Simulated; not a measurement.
# AlSiH3 (triplet): from Hartree-Fock to the top rungs at distance Al1–H4 along a hydrogen transfer = 1.475 Å, cc-pVDZ

How much of the correlation energy of AlSiH3 (triplet) does each wave-function method recover here?

Program: an electronic-structure code, Gaussian basis. Level of theory: cc-pVDZ, core rule «outside noble gas», up to 10 orbitals frozen. These are calculated values, not measurements.

Plan: UHF; CCSD(T) on ROHF; CCSD(T) on UHF; BCCD(T) on ROHF; CISD; CCSDT(Q) on ROHF; CCSDT(Q) on UHF; CASSCF and MRCISD+Q, 4 electrons in 4 orbitals; CASSCF and NEVPT2, 4 electrons in 4 orbitals.

16 further runs of the same task are left out: 7 for a known fault of the program, 2 for a mislabelled method, 6 that didn't finish, 1 set aside as unsound or not needed.

### 1 The system

The geometry derives from fragments relaxed apart (PBE0/def2-TZVP) and kept rigid, so it is no stationary point. A hydrogen atom is moved between rigid fragments.

5 atoms, charge 0, spin multiplicity 3.

Atoms are counted from 1 here; the program's logs count them from 0.

Bond lengths: Al1–H2 1.586 Å, Al1–H3 1.586 Å, Al1–H4 1.475 Å. Angles: H2–Al1–H3 120.0°, H2–Al1–H4 120.0°, H3–Al1–H4 120.0°.

As a file:

```csv
atom,x (Å),y (Å),z (Å)
Al1,-1.8691,0.0000,0.0000
H2,-2.6620,1.3734,0.0000
H3,-2.6620,-1.3734,0.0000
H4,-0.3941,0.0000,0.0000
Si5,2.0009,0.0000,0.0000
```

In the tables R marks a restricted open-shell determinant and U an unrestricted one; 'pair' is the active space of 4 electrons in 4 orbitals; energies count from the table's Hartree-Fock row.

### 2 UHF

File in.yaml:

```yaml
crystal:
  periodic: [false, false, false]
  atoms:
    - {symbol: Al, position_ang: [-1.869126, 0.000000, 0.000000]}
    - {symbol: H, position_ang: [-2.662050, 1.373384, 0.000000]}
    - {symbol: H, position_ang: [-2.662050, -1.373384, 0.000000]}
    - {symbol: H, position_ang: [-0.394126, 0.000000, 0.000000]}
    - {symbol: Si, position_ang: [2.000874, 0.000000, 0.000000]}
basis:
  gaussian: {orbitals: cc-pVDZ}
magnetization: {spin_polarized: true, initial_magnetization: 2}
hamiltonian: {xc: hf}
output: {orbitals: {seedname: orbitals}}
```

Launch:

```
> dft run in.yaml --threads 1 --pin off --events-out ev --progress --plain --max-ram 2393MiB
```

What it wrote:

```text
Functional definition: HF
  name "HF"
  cite "Fock, Z. Phys. 61, 126 (1930) doi:10.1007/BF01340294"
  parent pbe
  exchange = exact_x
  correlation = 0
493 factors; integrals over basis functions are off by at most 1.2e-3 eV
mean field evaluation 1: about -14488.5962 eV, gradient 7.4e0 eV
mean field evaluation 2: about -14488.5976 eV, gradient 7.4e0 eV
mean field evaluation 4: about -14489.5670 eV, gradient 5.2e-1 eV
mean field evaluation 8: about -14489.5767 eV, gradient 7.6e-3 eV
mean field evaluation 16: about -14489.4569 eV, gradient 5.3e-1 eV
mean field evaluation 32: about -14489.5399 eV, gradient 3.9e-1 eV
mean field evaluation 64: about -14489.5732 eV, gradient 1.9e-1 eV
mean field -14489.57672410 eV, -532.4821232227 hartree, gradient 1.4e-5 eV, S^2 2.017694; 3 other end points of the search recorded, 0 dependent functions left out
reference -14489.57672410 eV, -532.4821232227 hartree; 16, 14 occupied and 35, 37 virtual orbitals, 493 factors
Total energy: -14489.57672410 eV, -532.4821232227 hartree
```

Run time: 1 s. Hardware: 1 thread of Intel Xeon Platinum 8488C, shared host.

From the report: ⟨S²⟩ of the determinant 2.018 (pure triplet: 2.00).

### 3 CCSD(T) on ROHF

Changes to in.yaml since step 2:

```diff
@@ -10,4 +10,4 @@
   gaussian: {orbitals: cc-pVDZ}
-magnetization: {spin_polarized: true, initial_magnetization: 2}
-hamiltonian: {xc: hf}
-output: {orbitals: {seedname: orbitals}}
+magnetization: {spin_polarized: false, initial_magnetization: 2}
+correlation: {method: ccsd_t, electrons: outside_noble_gas}
+output: {forces: true}
```

Launched as before.

What it wrote:

```text
Functional definition: HF
  name "HF"
  cite "Fock, Z. Phys. 61, 126 (1930) doi:10.1007/BF01340294"
  parent pbe
  exchange = exact_x
  correlation = 0
493 factors; integrals over basis functions are off by at most 1.2e-3 eV
mean field evaluation 1: about -14488.4281 eV, gradient 9.4e0 eV
mean field evaluation 2: about -14488.4296 eV, gradient 9.4e0 eV
mean field evaluation 4: about -14489.4645 eV, gradient 6.2e-1 eV
mean field evaluation 8: about -14489.4699 eV, gradient 7.1e-4 eV
mean field evaluation 16: about -14488.4839 eV, gradient 4.7e0 eV
mean field evaluation 32: about -14489.1726 eV, gradient 8.1e-1 eV
mean field evaluation 64: about -14489.1308 eV, gradient 1.7e0 eV
mean field evaluation 96: about -14488.8345 eV, gradient 4.1e-1 eV
mean field evaluation 128: about -14488.8367 eV, gradient 1.0e-2 eV
mean field evaluation 160: about -14485.6834 eV, gradient 1.6e-3 eV
mean field evaluation 192: about -14485.6834 eV, gradient 5.0e-4 eV
mean field evaluation 224: about -14488.8588 eV, gradient 8.0e-4 eV
mean field -14489.46987871 eV, -532.4781967271 hartree, gradient 1.4e-6 eV, S^2 2.000000; 13 other end points of the search recorded, 0 dependent functions left out
mean field evaluation 256: about -14489.5767 eV, gradient 7.6e-3 eV
mean field evaluation 288: about -14488.9412 eV, gradient 1.0e-1 eV
determinant -14489.46987871 eV, -532.4781967271 hartree, with singles and doubles -14494.13400211 eV, -532.6496001008 hartree
determinant -14488.85884686 eV, -532.4557417208 hartree, with singles and doubles -14493.57799110 eV, -532.6291670727 hartree
determinant -14488.83670769 eV, -532.4549281215 hartree, with singles and doubles -14493.55661228 eV, -532.6283814158 hartree
10 core orbitals not correlated: weight in the atoms' cores, before any rotation towards them, 1.000 or more for the frozen orbitals, at most 0.000 for the correlated occupied ones
reference -14489.46987871 eV, -532.4781967271 hartree; 6, 4 occupied and 35, 37 virtual orbitals, 493 factors
second order -3.44710115 eV of doubles, -0.06153156 eV of singles
cycle   1  -4.66387693 eV  change    2.5e-4 eV  update   4.2e-4
cycle   2  -4.66379317 eV  change    8.4e-5 eV  update   2.9e-4
cycle   3  -4.66371415 eV  change    7.9e-5 eV  update   1.9e-4
cycle   4  -4.66377165 eV  change   -5.7e-5 eV  update   4.4e-5
cycle   5  -4.66380258 eV  change   -3.1e-5 eV  update   2.1e-5
cycle   6  -4.66380438 eV  change   -1.8e-6 eV  update   1.2e-5
cycle   7  -4.66379965 eV  change    4.7e-6 eV  update   4.4e-6
cycle   8  -4.66379727 eV  change    2.4e-6 eV  update   1.4e-6
cycle   9  -4.66379676 eV  change    5.1e-7 eV  update   4.3e-7
cycle  10  -4.66379695 eV  change   -1.9e-7 eV  update   1.4e-7
perturbative correction -0.07237333 eV, -0.0026596710 hartree
the calculation of the forces begins
Total energy: -14494.20604899 eV, -532.6522477747 hartree
Atom 0 at    -1.869126     0.000000     0.000000 Å, force    -2.051438    -0.000000    -0.000000 eV/Å
Atom 1 at    -2.662050     1.373384     0.000000 Å, force     0.054490     0.027005     0.000000 eV/Å
Atom 2 at    -2.662050    -1.373384     0.000000 Å, force     0.054490    -0.027005    -0.000000 eV/Å
Atom 3 at    -0.394126     0.000000     0.000000 Å, force     2.184211     0.000000    -0.000000 eV/Å
Atom 4 at     2.000874     0.000000     0.000000 Å, force    -0.241754    -0.000000     0.000000 eV/Å
Dipole moment:    -0.200841     0.000000     0.000000 e Å
```

It took 10 s on 1 thread of Intel Xeon Platinum 8488C, shared host.

From the report: correlation -4.7362 eV; T1 0.017; largest double amplitude 0.05.

### 4 CCSD(T) on UHF

Changes to in.yaml since step 3:

```diff
@@ -10,3 +10,3 @@
   gaussian: {orbitals: cc-pVDZ}
-magnetization: {spin_polarized: false, initial_magnetization: 2}
+magnetization: {spin_polarized: true, initial_magnetization: 2}
 correlation: {method: ccsd_t, electrons: outside_noble_gas}
```

Launched as before.

What it wrote:

```text
Functional definition: HF
  name "HF"
  cite "Fock, Z. Phys. 61, 126 (1930) doi:10.1007/BF01340294"
  parent pbe
  exchange = exact_x
  correlation = 0
493 factors; integrals over basis functions are off by at most 1.2e-3 eV
mean field evaluation 1: about -14488.5962 eV, gradient 7.4e0 eV
mean field evaluation 2: about -14488.5976 eV, gradient 7.4e0 eV
mean field evaluation 4: about -14489.5670 eV, gradient 5.2e-1 eV
mean field evaluation 8: about -14489.5767 eV, gradient 7.6e-3 eV
mean field evaluation 16: about -14488.3463 eV, gradient 6.0e0 eV
mean field evaluation 32: about -14489.0125 eV, gradient 5.3e-1 eV
mean field evaluation 64: about -14489.5176 eV, gradient 6.5e-1 eV
mean field evaluation 96: about -14488.9626 eV, gradient 2.4e-5 eV
mean field evaluation 128: about -14485.9294 eV, gradient 6.6e-3 eV
mean field evaluation 160: about -14485.9060 eV, gradient 9.8e-1 eV
mean field evaluation 192: about -14489.5767 eV, gradient 3.9e-4 eV
mean field evaluation 224: about -14488.9409 eV, gradient 2.2e-6 eV
mean field evaluation 256: about -14485.9294 eV, gradient 2.6e-2 eV
mean field -14489.57672410 eV, -532.4821232227 hartree, gradient 4.7e-6 eV, S^2 2.017694; 13 other end points of the search recorded, 0 dependent functions left out
determinant -14489.57672410 eV, -532.4821232227 hartree, with singles and doubles -14494.13686247 eV, -532.6497052171 hartree
determinant -14488.96261460 eV, -532.4595551148 hartree, with singles and doubles -14493.58166345 eV, -532.6293020292 hartree
determinant -14488.94090965 eV, -532.4587574729 hartree, with singles and doubles -14493.56029767 eV, -532.6285168514 hartree
10 core orbitals not correlated: weight in the atoms' cores, before any rotation towards them, 1.000 or more for the frozen orbitals, at most 0.000 for the correlated occupied ones
reference -14489.57672410 eV, -532.4821232227 hartree; 6, 4 occupied and 35, 37 virtual orbitals, 493 factors
second order -3.40291564 eV of doubles, -0.00000000 eV of singles
cycle   1  -4.55992262 eV  change    2.2e-4 eV  update   9.5e-4
cycle   2  -4.55985465 eV  change    6.8e-5 eV  update   7.1e-4
cycle   3  -4.55980529 eV  change    4.9e-5 eV  update   4.8e-4
cycle   4  -4.55992028 eV  change   -1.1e-4 eV  update   1.4e-4
cycle   5  -4.56000945 eV  change   -8.9e-5 eV  update   3.6e-5
cycle   6  -4.56005415 eV  change   -4.5e-5 eV  update   1.3e-5
cycle   7  -4.56006216 eV  change   -8.0e-6 eV  update   5.9e-6
cycle   8  -4.56005922 eV  change    2.9e-6 eV  update   3.1e-6
cycle   9  -4.56005527 eV  change    3.9e-6 eV  update   1.0e-6
cycle  10  -4.56005540 eV  change   -1.3e-7 eV  update   2.7e-7
perturbative correction -0.06988160 eV, -0.0025681015 hartree
the calculation of the forces begins
Total energy: -14494.20666110 eV, -532.6522702692 hartree
Atom 0 at    -1.869126     0.000000     0.000000 Å, force    -2.051399     0.000000    -0.000000 eV/Å
Atom 1 at    -2.662050     1.373384     0.000000 Å, force     0.054449     0.026987    -0.000000 eV/Å
Atom 2 at    -2.662050    -1.373384     0.000000 Å, force     0.054449    -0.026987     0.000000 eV/Å
Atom 3 at    -0.394126     0.000000     0.000000 Å, force     2.183830     0.000000    -0.000000 eV/Å
Atom 4 at     2.000874     0.000000     0.000000 Å, force    -0.241329    -0.000000     0.000000 eV/Å
Dipole moment:    -0.200664    -0.000000     0.000000 e Å
```

Run time: 12 s. Hardware: 1 thread of Intel Xeon Platinum 8488C, shared host.

From the report: ⟨S²⟩ of the determinant 2.018 (pure triplet: 2.00); correlation -4.6299 eV; T1 0.013; largest double amplitude 0.05.

### 5 BCCD(T) on ROHF

Changes to in.yaml since step 4:

```diff
@@ -10,4 +10,3 @@
   gaussian: {orbitals: cc-pVDZ}
-magnetization: {spin_polarized: true, initial_magnetization: 2}
-correlation: {method: ccsd_t, electrons: outside_noble_gas}
-output: {forces: true}
+magnetization: {spin_polarized: false, initial_magnetization: 2}
+correlation: {method: bccd_t, electrons: outside_noble_gas}
```

The command is unchanged.

What it wrote:

```text
Functional definition: HF
  name "HF"
  cite "Fock, Z. Phys. 61, 126 (1930) doi:10.1007/BF01340294"
  parent pbe
  exchange = exact_x
  correlation = 0
493 factors; integrals over basis functions are off by at most 1.2e-3 eV
mean field evaluation 1: about -14488.4281 eV, gradient 9.4e0 eV
mean field evaluation 2: about -14488.4296 eV, gradient 9.4e0 eV
mean field evaluation 4: about -14489.4645 eV, gradient 6.2e-1 eV
mean field evaluation 8: about -14489.4699 eV, gradient 7.1e-4 eV
mean field evaluation 16: about -14488.4839 eV, gradient 4.7e0 eV
mean field evaluation 32: about -14489.1726 eV, gradient 8.1e-1 eV
mean field evaluation 64: about -14489.1308 eV, gradient 1.7e0 eV
mean field evaluation 96: about -14488.8345 eV, gradient 4.1e-1 eV
mean field evaluation 128: about -14488.8367 eV, gradient 1.0e-2 eV
mean field evaluation 160: about -14485.6834 eV, gradient 1.6e-3 eV
mean field evaluation 192: about -14485.6834 eV, gradient 5.0e-4 eV
mean field evaluation 224: about -14488.8588 eV, gradient 8.0e-4 eV
mean field -14489.46987871 eV, -532.4781967271 hartree, gradient 1.4e-6 eV, S^2 2.000000; 13 other end points of the search recorded, 0 dependent functions left out
mean field evaluation 256: about -14489.5767 eV, gradient 7.6e-3 eV
mean field evaluation 288: about -14488.9412 eV, gradient 1.0e-1 eV
determinant -14489.46987871 eV, -532.4781967271 hartree, with singles and doubles -14494.13400211 eV, -532.6496001008 hartree
determinant -14488.85884686 eV, -532.4557417208 hartree, with singles and doubles -14493.57799110 eV, -532.6291670727 hartree
determinant -14488.83670769 eV, -532.4549281215 hartree, with singles and doubles -14493.55661228 eV, -532.6283814158 hartree
10 core orbitals not correlated: weight in the atoms' cores, before any rotation towards them, 1.000 or more for the frozen orbitals, at most 0.000 for the correlated occupied ones
reference -14489.46987871 eV, -532.4781967271 hartree; 6, 4 occupied and 35, 37 virtual orbitals, 493 factors
second order -3.44710115 eV of doubles, -0.06153156 eV of singles
cycle   1  -4.66558966 eV  change   -1.5e-3 eV  update   2.0e-3
cycle   2  -4.66396239 eV  change    1.6e-3 eV  update   7.4e-4
cycle   3  -4.66361024 eV  change    3.5e-4 eV  update   3.3e-4
cycle   4  -4.66361873 eV  change   -8.5e-6 eV  update   1.6e-4
cycle   5  -4.66367712 eV  change   -5.8e-5 eV  update   7.3e-5
cycle   6  -4.66367386 eV  change    3.3e-6 eV  update   2.6e-5
cycle   7  -4.66367333 eV  change    5.3e-7 eV  update   9.3e-6
perturbative correction -0.07283939 eV, -0.0026767983 hartree
Total energy: -14494.20639143 eV, -532.6522603592 hartree
```

Wall time 7.5 s (1 thread of Intel Xeon Platinum 8488C, shared host).

From the report: correlation -4.7365 eV; largest double amplitude 0.05.

### 6 CISD

Changes to in.yaml since step 5:

```diff
@@ -11,2 +11,2 @@
 magnetization: {spin_polarized: false, initial_magnetization: 2}
-correlation: {method: bccd_t, electrons: outside_noble_gas}
+correlation: {active_space: {ras: {orbitals: [4, 2, 35], electrons: 10, max_holes: 2, max_particles: 2}, fixed_orbitals: true}}
```

The command is unchanged.

What it wrote:

```text
Functional definition: HF
  name "HF"
  cite "Fock, Z. Phys. 61, 126 (1930) doi:10.1007/BF01340294"
  parent pbe
  exchange = exact_x
  correlation = 0
493 factors; integrals over basis functions are off by at most 1.2e-3 eV
mean field evaluation 1: about -14488.4281 eV, gradient 9.4e0 eV
mean field evaluation 2: about -14488.4296 eV, gradient 9.4e0 eV
mean field evaluation 4: about -14489.4645 eV, gradient 6.2e-1 eV
mean field evaluation 8: about -14489.4699 eV, gradient 7.1e-4 eV
mean field evaluation 16: about -14488.8588 eV, gradient 9.7e-7 eV
mean field evaluation 32: about -14488.8917 eV, gradient 4.0e-1 eV
mean field evaluation 64: about -14488.8588 eV, gradient 3.2e-4 eV
mean field -14489.46987871 eV, -532.4781967271 hartree, gradient 1.4e-6 eV, S^2 2.000000; 13 other end points of the search recorded, 0 dependent functions left out
reference -14489.46987871 eV, -532.4781967271 hartree; 16, 14 occupied and 35, 37 virtual orbitals, 493 factors
state -14493.78873255 eV, -532.6369116782 hartree
Total energy: -14493.78873255 eV, -532.6369116782 hartree
```

It took 6 s on 1 thread of Intel Xeon Platinum 8488C, shared host.

From the report: 45,416 determinants.

### 7 CCSDT(Q) on ROHF

Changes to in.yaml since step 6:

```diff
@@ -11,2 +11,2 @@
 magnetization: {spin_polarized: false, initial_magnetization: 2}
-correlation: {active_space: {ras: {orbitals: [4, 2, 35], electrons: 10, max_holes: 2, max_particles: 2}, fixed_orbitals: true}}
+correlation: {method: ccsdt_q, electrons: outside_noble_gas}
```

Same command.

What it wrote:

```text
Functional definition: HF
  name "HF"
  cite "Fock, Z. Phys. 61, 126 (1930) doi:10.1007/BF01340294"
  parent pbe
  exchange = exact_x
  correlation = 0
948 factors; integrals over basis functions are off by at most 2.4e-7 eV
mean field evaluation 1: about -14488.4278 eV, gradient 9.4e0 eV
mean field evaluation 2: about -14488.4295 eV, gradient 9.4e0 eV
mean field evaluation 4: about -14489.4646 eV, gradient 6.2e-1 eV
mean field evaluation 8: about -14489.4699 eV, gradient 7.2e-4 eV
mean field evaluation 16: about -14488.4840 eV, gradient 4.7e0 eV
mean field evaluation 32: about -14489.1726 eV, gradient 8.1e-1 eV
mean field evaluation 64: about -14488.8586 eV, gradient 2.0e-1 eV
mean field evaluation 96: about -14488.8368 eV, gradient 4.0e-3 eV
mean field evaluation 128: about -14488.8368 eV, gradient 3.5e-4 eV
mean field evaluation 160: about -14488.8589 eV, gradient 1.2e-6 eV
mean field evaluation 192: about -14485.7390 eV, gradient 4.4e-2 eV
mean field evaluation 224: about -14485.7393 eV, gradient 5.8e-2 eV
mean field -14489.46994644 eV, -532.4781992162 hartree, gradient 1.5e-6 eV, S^2 2.000000; 13 other end points of the search recorded, 0 dependent functions left out
mean field evaluation 256: about -14489.4707 eV, gradient 1.2e0 eV
mean field evaluation 288: about -14488.9405 eV, gradient 4.2e-1 eV
determinant -14489.46994644 eV, -532.4781992162 hartree, with singles and doubles -14494.13407946 eV, -532.6496029431 hartree
determinant -14488.85891277 eV, -532.4557441429 hartree, with singles and doubles -14493.57806584 eV, -532.6291698194 hartree
determinant -14488.83677327 eV, -532.4549305314 hartree, with singles and doubles -14493.55668697 eV, -532.6283841605 hartree
10 core orbitals not correlated: weight in the atoms' cores, before any rotation towards them, 1.000 or more for the frozen orbitals, at most 0.000 for the correlated occupied ones
reference -14489.46994644 eV, -532.4781992162 hartree; 6, 4 occupied and 35, 37 virtual orbitals, 948 factors
second order -3.44715726 eV of doubles, -0.06153186 eV of singles
cycle   1  -4.33962564 eV  change   -8.3e-1 eV  update   7.7e-2
cycle   2  -4.72914841 eV  change   -3.9e-1 eV  update   3.1e-2
cycle   3  -4.75317870 eV  change   -2.4e-2 eV  update   8.8e-3
cycle   4  -4.76121482 eV  change   -8.0e-3 eV  update   4.2e-3
cycle   5  -4.76057258 eV  change    6.4e-4 eV  update   1.8e-3
cycle   6  -4.75943593 eV  change    1.1e-3 eV  update   1.1e-3
cycle   7  -4.75950833 eV  change   -7.2e-5 eV  update   6.0e-4
cycle   8  -4.76008458 eV  change   -5.8e-4 eV  update   2.9e-4
cycle   9  -4.76012380 eV  change   -3.9e-5 eV  update   1.1e-4
cycle  10  -4.75999696 eV  change    1.3e-4 eV  update   4.5e-5
cycle  11  -4.75998772 eV  change    9.2e-6 eV  update   2.3e-5
cycle  12  -4.75999138 eV  change   -3.7e-6 eV  update   1.3e-5
cycle  13  -4.76000603 eV  change   -1.5e-5 eV  update   5.9e-6
cycle  14  -4.76001136 eV  change   -5.3e-6 eV  update   2.7e-6
cycle  15  -4.76001099 eV  change    3.8e-7 eV  update   1.4e-6
cycle  16  -4.76000955 eV  change    1.4e-6 eV  update   8.0e-7
cycle  17  -4.76000889 eV  change    6.6e-7 eV  update   4.0e-7
perturbative correction -0.00250934 eV, -0.0000922164 hartree
Total energy: -14494.23246467 eV, -532.6532185330 hartree
```

Run time: 44 s. Hardware: 1 thread of Intel Xeon Platinum 8488C, shared host; peak memory 0.53 GiB.

From the report: correlation -4.7625 eV; T1 0.017; largest double amplitude 0.05.

(Continued in part 2 of 2.)
